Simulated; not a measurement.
We consider rock-salt EuTe, described by r²SCAN (plane waves, PAW).

Numerical settings: plane-wave cutoff 560 eV, 14×14×14 k mesh, Fermi–Dirac smearing 0.05 eV, spin-polarised with parallel moments, scalar-relativistic PAW data made under PBE.

Energies at three volumes about the minimum:

```
V (Å³/atom)  E − E_lowest (meV/atom)
-----------  -----------------------
34.584                          1.61
35.290                          0.00
35.996                          1.49
```

Q: Fit a parabola by hand: where is the minimum, and what is the bulk modulus?

A: Slopes: (0.00 − 1.61)/(35.290 − 34.584) = -2.280 and (1.49 − 0.00)/(35.996 − 35.290) = 2.110 meV/Å³. Curvature E″ = 2 × (2.110 − (-2.280))/(35.996 − 34.584) = 6.218 meV/Å⁶. From the middle of the first interval, the slope vanishes at V0 = 34.9370 − (-2.280)/6.218 = 35.304 Å³/atom. B = V0 E″ = 35.304 × 6.218 meV/Å³ × 0.1602 GPa per meV/Å³ = 35.2 GPa. The full Birch–Murnaghan fit to all volumes gives V0 = 35.292 Å³/atom and B0 = 35.1 GPa.

Measured, for comparison: equilibrium volume per atom 35.90 Å³/atom (temperature not stated, no zero-point or thermal correction; as tabulated in Söllinger et al. (2010), arXiv:0907.3836). Computed (rounded) less measured: equilibrium volume per atom -1.7 %. A static lattice is as a rule a little smaller and stiffer than an uncorrected measurement, which narrows the difference in the equilibrium volume per atom and would widen misses of the other sign.

Note: the parallel moments were assumed, whereas real EuTe orders antiferromagnetically at low temperature. The 4f shell is treated without U or exact exchange, and the run comes out metallic (bands overlapping by 0.2 eV), whereas real EuTe is a semiconductor.

The program is a quantum-chemistry and plane-wave code.
